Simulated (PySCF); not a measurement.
**`FC(Cl)Cl`: ΔSCF against reference XPS values**

What was measured (core binding energies): C 1s of C2 296.37 eV [1]; C 1s of C2 296.37 eV [2]. Sources and the comparison follow the method.

Species: CHCl2F.
SMILES with atom numbers: `[F:1][CH:2]([Cl:3])[Cl:4]`

Theory: PySCF, delta-SCF UKS SCAN, pcX-3 on the ionised atom, pcseg-2 elsewhere, spin-free X2C. Vertical ΔSCF values, vacuum level as zero.

| atom | environment | level | this calculation (eV) | reference (eV) | difference (eV) | source |
| --- | --- | --- | --- | --- | --- | --- |
| C2 | CHCl2 carbon | C 1s | 296.49 | 296.37 | +0.12 | [1] |
| C2 | CHCl2 carbon | C 1s | 296.49 | 296.37 | +0.12 | [2] |

[1] measured, gas; Wang, Chong, Molecules 2025, 30, 2887 (The role of exchange energy in modeling core-electron binding energies of strongly polar bonds) Note: vertical.
[2] measured, gas; Thomas, Saethre, Boerve, Bozek, Huttula, Kukk, J. Phys. Chem. A 2004, 108, 4983 (carbon 1s photoelectron spectroscopy of halomethanes) Note: vertical.

Problem. How well does this level of theory reproduce the measurements here?

Solution. The one measured value differs by +0.12 eV, too little evidence for a typical error. The calculation is vertical and has no vibrational structure, and measured positions depend on the energy calibration.

Problem. What does the calculation give for the levels without a reference value here?

Solution. F1 F 1s 693.92 eV; Cl3/Cl4 Cl 1s 2829.60 eV; Cl3/Cl4 Cl 2p3/2 206.94 eV.

The first atom of each set that the bonding makes equivalent was ionised and stands for the set. The 2p values aren't plain energy differences: one relaxed spin-free 2p hole is combined with a matrix within the shell (ground-state 2p orbital-energy differences and spin–orbit coupling). 2p3/2, the mean of its two sublevels, lies a third of the splitting below the shell's mean and 2p1/2 two thirds above it; the statistical areas are 2:1. 2p1/2 minus 2p3/2 (ligand field included): Cl 1.66 eV. Geometry: PBE0-D3(BJ)/def2-TZVP; no solvent, vibrations or thermal averaging.

Time and hardware: the PySCF run behind this (5 atoms in its input) took 19 s (wall time) on one thread of Intel Xeon Platinum 8488C, with a peak memory of 0.74 GiB. The host was shared, so the time is rough.
